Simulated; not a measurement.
# H2ClO (doublet): from Hartree-Fock to the top rungs at distance O1–H3 along a hydrogen transfer = 0.892 Å, cc-pVDZ, part 2 of 2

Gaussian basis; cc-pVDZ, core rule «outside noble gas», up to 6 orbitals frozen. Earlier steps stand in the parts before.

## 11. CASSCF and MRCISD+Q, 15 electrons in 10 orbitals

in.yaml reads:

```yaml
crystal:
  periodic: [false, false, false]
  atoms:
    - {symbol: O, position_ang: [-0.893423, -0.231644, 0.000000]}
    - {symbol: H, position_ang: [-1.142732, 0.694932, 0.000000]}
    - {symbol: H, position_ang: [-0.001423, -0.231644, 0.000000]}
    - {symbol: Cl, position_ang: [2.037577, -0.231644, 0.000000]}
basis:
  gaussian: {orbitals: cc-pVDZ}
magnetization: {spin_polarized: false, initial_magnetization: 1}
correlation: {method: fic_mrcisd_q, electrons: outside_noble_gas, active_space: {window: {electrons: 15, orbitals: 10}, shells: [{species: Cl, l: s, shell: 3}, {species: Cl, l: p, shell: 3}, {species: H, l: s, shell: 1}, {species: O, l: s, shell: 2}, {species: O, l: p, shell: 2}]}}
```

Started as:

```
$ dft run in.yaml --threads 1 --pin off --events-out ev --progress --plain --max-ram 2393MiB
```

The log of the run (excerpt; [...] marks lines left out):

```text
Functional definition: HF
  name "HF"
  cite "Fock, Z. Phys. 61, 126 (1930) doi:10.1007/BF01340294"
  parent pbe
[...]
736 factors; integrals over basis functions are off by at most 2.1e-7 eV
[...]
mean field -14571.17846812 eV, -535.4809320039 hartree, gradient 8.2e-6 eV, S^2 0.750000; 10 other end points of the search recorded, 0 dependent functions left out
reference -14571.17846812 eV, -535.4809320039 hartree; 14, 13 occupied and 28, 29 virtual orbitals, 736 factors
state -14572.52088375 eV, -535.5302648685 hartree
contracted CI cycle   1: correlation 0.00000000 eV, 0.0000000000 hartree, residual 2.84e1 eV
contracted CI cycle   2: correlation -7.22459135 eV, -0.2654988352 hartree, residual 5.17e0 eV
contracted CI cycle   3: correlation -7.47029713 eV, -0.2745283559 hartree, residual 1.12e0 eV
contracted CI cycle   4: correlation -7.48264426 eV, -0.2749821045 hartree, residual 2.87e-1 eV
contracted CI cycle   5: correlation -7.48346586 eV, -0.2750122980 hartree, residual 6.15e-2 eV
contracted CI cycle   6: correlation -7.48349926 eV, -0.2750135253 hartree, residual 1.41e-2 eV
contracted CI cycle   7: correlation -7.48350129 eV, -0.2750135998 hartree, residual 3.33e-3 eV
contracted CI cycle   8: correlation -7.48350139 eV, -0.2750136036 hartree, residual 8.29e-4 eV
state -14572.52088375 eV, -535.5302648685 hartree; corrected -14580.60886341 eV, -535.8274926385 hartree
Total energy: -14580.60886341 eV, -535.8274926385 hartree
Checks for a lower state left out: starts, orbital_swaps
```

It took 6 s on 1 thread of Arm Neoverse V2, shared host; peak memory 0.54 GiB.

From the report: 2,648 determinants; active occupations 2.00, 2.00, 2.00, 2.00, 2.00, 1.98, 1.98, 1.00, 0.02, 0.02.

## 12. CASSCF and MRCISD+Q(relaxed), 15 electrons in 10 orbitals

in.yaml reads:

```yaml
crystal:
  periodic: [false, false, false]
  atoms:
    - {symbol: O, position_ang: [-0.893423, -0.231644, 0.000000]}
    - {symbol: H, position_ang: [-1.142732, 0.694932, 0.000000]}
    - {symbol: H, position_ang: [-0.001423, -0.231644, 0.000000]}
    - {symbol: Cl, position_ang: [2.037577, -0.231644, 0.000000]}
basis:
  gaussian: {orbitals: cc-pVDZ}
magnetization: {spin_polarized: false, initial_magnetization: 1}
correlation: {method: fic_mrcisd_q_relaxed, electrons: outside_noble_gas, active_space: {window: {electrons: 15, orbitals: 10}, shells: [{species: Cl, l: s, shell: 3}, {species: Cl, l: p, shell: 3}, {species: H, l: s, shell: 1}, {species: O, l: s, shell: 2}, {species: O, l: p, shell: 2}]}}
```

Same command.

The log of the run (excerpt; [...] marks lines left out):

```text
Functional definition: HF
  name "HF"
  cite "Fock, Z. Phys. 61, 126 (1930) doi:10.1007/BF01340294"
  parent pbe
[...]
736 factors; integrals over basis functions are off by at most 2.1e-7 eV
[...]
mean field -14571.17846812 eV, -535.4809320039 hartree, gradient 8.2e-6 eV, S^2 0.750000; 10 other end points of the search recorded, 0 dependent functions left out
reference -14571.17846812 eV, -535.4809320039 hartree; 14, 13 occupied and 28, 29 virtual orbitals, 736 factors
state -14572.52088375 eV, -535.5302648685 hartree
contracted CI cycle   1: correlation -0.00000000 eV, -0.0000000000 hartree, residual 2.84e1 eV
contracted CI cycle   2: correlation -7.22459135 eV, -0.2654988352 hartree, residual 5.40e0 eV
contracted CI cycle   3: correlation -7.46881424 eV, -0.2744738607 hartree, residual 1.80e0 eV
contracted CI cycle   4: correlation -7.49775494 eV, -0.2755374119 hartree, residual 5.84e-1 eV
contracted CI cycle   5: correlation -7.50099051 eV, -0.2756563168 hartree, residual 1.89e-1 eV
contracted CI cycle   6: correlation -7.50132692 eV, -0.2756686799 hartree, residual 5.70e-2 eV
contracted CI cycle   7: correlation -7.50136337 eV, -0.2756700191 hartree, residual 2.30e-2 eV
contracted CI cycle   8: correlation -7.50137042 eV, -0.2756702783 hartree, residual 1.12e-2 eV
contracted CI cycle   9: correlation -7.50137187 eV, -0.2756703317 hartree, residual 4.15e-3 eV
contracted CI cycle  10: correlation -7.50137209 eV, -0.2756703398 hartree, residual 2.21e-3 eV
contracted CI cycle  11: correlation -7.50137215 eV, -0.2756703417 hartree, residual 8.71e-4 eV
state -14572.52088375 eV, -535.5302648685 hartree; corrected -14580.63091449 eV, -535.8283030010 hartree
Total energy: -14580.63091449 eV, -535.8283030010 hartree
Checks for a lower state left out: starts, orbital_swaps
```

Run time: 7.5 s. Hardware: 1 thread of Arm Neoverse V2, shared host; peak memory 0.55 GiB.

From the report: 2,648 determinants; active occupations 2.00, 2.00, 2.00, 2.00, 2.00, 1.98, 1.98, 1.00, 0.02, 0.02.

## 13. CASSCF and NEVPT2, 15 electrons in 10 orbitals

in.yaml reads:

```yaml
crystal:
  periodic: [false, false, false]
  atoms:
    - {symbol: O, position_ang: [-0.893423, -0.231644, 0.000000]}
    - {symbol: H, position_ang: [-1.142732, 0.694932, 0.000000]}
    - {symbol: H, position_ang: [-0.001423, -0.231644, 0.000000]}
    - {symbol: Cl, position_ang: [2.037577, -0.231644, 0.000000]}
basis:
  gaussian: {orbitals: cc-pVDZ}
magnetization: {spin_polarized: false, initial_magnetization: 1}
correlation: {method: sc_nevpt2, electrons: outside_noble_gas, active_space: {window: {electrons: 15, orbitals: 10}, shells: [{species: Cl, l: s, shell: 3}, {species: Cl, l: p, shell: 3}, {species: H, l: s, shell: 1}, {species: O, l: s, shell: 2}, {species: O, l: p, shell: 2}]}}
```

Launched as before.

The log of the run (excerpt; [...] marks lines left out):

```text
Functional definition: HF
  name "HF"
  cite "Fock, Z. Phys. 61, 126 (1930) doi:10.1007/BF01340294"
  parent pbe
[...]
736 factors; integrals over basis functions are off by at most 2.1e-7 eV
[...]
mean field -14571.17846812 eV, -535.4809320039 hartree, gradient 8.2e-6 eV, S^2 0.750000; 10 other end points of the search recorded, 0 dependent functions left out
reference -14571.17846812 eV, -535.4809320039 hartree; 14, 13 occupied and 28, 29 virtual orbitals, 736 factors
state -14572.52088375 eV, -535.5302648685 hartree
state -14572.52088375 eV, -535.5302648685 hartree; corrected -14579.11543912 eV, -535.7726103083 hartree
Total energy: -14579.11543912 eV, -535.7726103083 hartree
Checks for a lower state left out: starts, orbital_swaps
```

Run time: 3 s. Hardware: 1 thread of Arm Neoverse V2, shared host.

From the report: 2,648 determinants; active occupations 2.00, 2.00, 2.00, 2.00, 2.00, 1.98, 1.98, 1.00, 0.02, 0.02.

## 14. Natural occupations

Natural occupations of the CASSCF valence state about the gap (report; correlated orbitals 4 to 10): 1.999, 1.999, 1.984, 1.979, 1.000, 0.022, 0.017. The count of effectively unpaired electrons, Σ n²(2 − n)², is 1.01; a single determinant of this spin has 1.

## 15. All levels against the top one

The yardstick is UCCSDT(Q), where the cluster series has nearly closed. Rows without a time come out of other runs: HF, MP2 and CCSD of CCSD(T), CCSDT of CCSDT(Q), CASSCF and MRCISD of the multireference runs.

Differences are taken before rounding.

```tsv
method	energy from the lowest RHF (meV)	from UCCSDT(Q) (meV)	time
RHF	0.0	+9467.8	
UHF	-110.0	+9357.9	
RMP2	-8631.1	+836.7	
UMP2	-8614.4	+853.4	
CISD	-8608.0	+859.8	4.8 s
RCCSD	-9317.6	+150.2	
UCCSD	-9320.3	+147.6	
RCCSD(T)	-9440.4	+27.4	5.5 s
UCCSD(T)	-9441.0	+26.8	6 s
BCCD(T)	-9440.7	+27.2	6 s
RCCSDT	-9450.9	+16.9	
UCCSDT	-9451.2	+16.6	
RCCSDT(Q)	-9467.5	+0.4	39 s
UCCSDT(Q)	-9467.8	0	33 s
CASSCF pair	-568.3	+8899.5	
NEVPT2 pair	-8666.2	+801.6	1.8 s
MRCISD pair	-8702.2	+765.6	
MRCISD+Q pair	-9406.0	+61.8	2.1 s
CASSCF valence	-1342.5	+8125.4	
NEVPT2 valence	-7937.0	+1530.8	3 s
MRCISD valence	-8826.0	+641.8	
MRCISD+Q valence	-9430.4	+37.4	6 s
MRCISD+Q(relaxed) valence	-9452.5	+15.3	7.5 s
```

Among the levels timed on like hardware and quicker than the yardstick, those that no quicker one beats, quickest first: NEVPT2 pair (1.8 s, +801.6 meV); MRCISD+Q pair (2.1 s, +61.8 meV); RCCSD(T) (5.5 s, +27.4 meV); UCCSD(T) (6 s, +26.8 meV); MRCISD+Q(relaxed) valence (7.5 s, +15.3 meV).

## 16. What came out

What follows sums up all 2 parts.

| quantity | value |
| --- | --- |
| UCCSDT(Q) below the RHF energy | -9.4678 eV |
| RMP2 from UCCSDT(Q) | +836.7 meV |
| UMP2 from UCCSDT(Q) | +853.4 meV |
| RCCSD from UCCSDT(Q) | +150.2 meV |
| RCCSD(T) from UCCSDT(Q) | +27.4 meV |
| UCCSD(T) from UCCSDT(Q) | +26.8 meV |
| RCCSDT(Q) from UCCSDT(Q) | +0.4 meV |
| NEVPT2 pair from UCCSDT(Q) | +801.6 meV |
| MRCISD+Q pair from UCCSDT(Q) | +61.8 meV |
| NEVPT2 valence from UCCSDT(Q) | +1530.8 meV |
| levels within 1 kcal/mol (43 meV) | RCCSD(T), UCCSD(T), BCCD(T), RCCSDT, UCCSDT, RCCSDT(Q), MRCISD+Q valence, MRCISD+Q(relaxed) valence |
| T1 diagnostic | 0.010 |
| effectively unpaired electrons | 1.01 |

RCCSD(T) misses by +27.4 meV, 0.3 % of the correlation energy. One determinant dominates. Of the multireference levels listed MRCISD+Q(relaxed) valence comes nearest in total energy (+15.3 meV), which doesn't show that its space is the better one. These misses are within one basis, not against nature; the frozen cores of restricted and unrestricted runs differ, which can shift their rows.

MRCISD+Q(relaxed) valence reaches 15.3 meV from the reference in 7.5 s, where UCCSDT(Q) took 33 s; the quickest level in the cost chart, NEVPT2 pair, takes 1.8 s and misses by 801.6 meV.
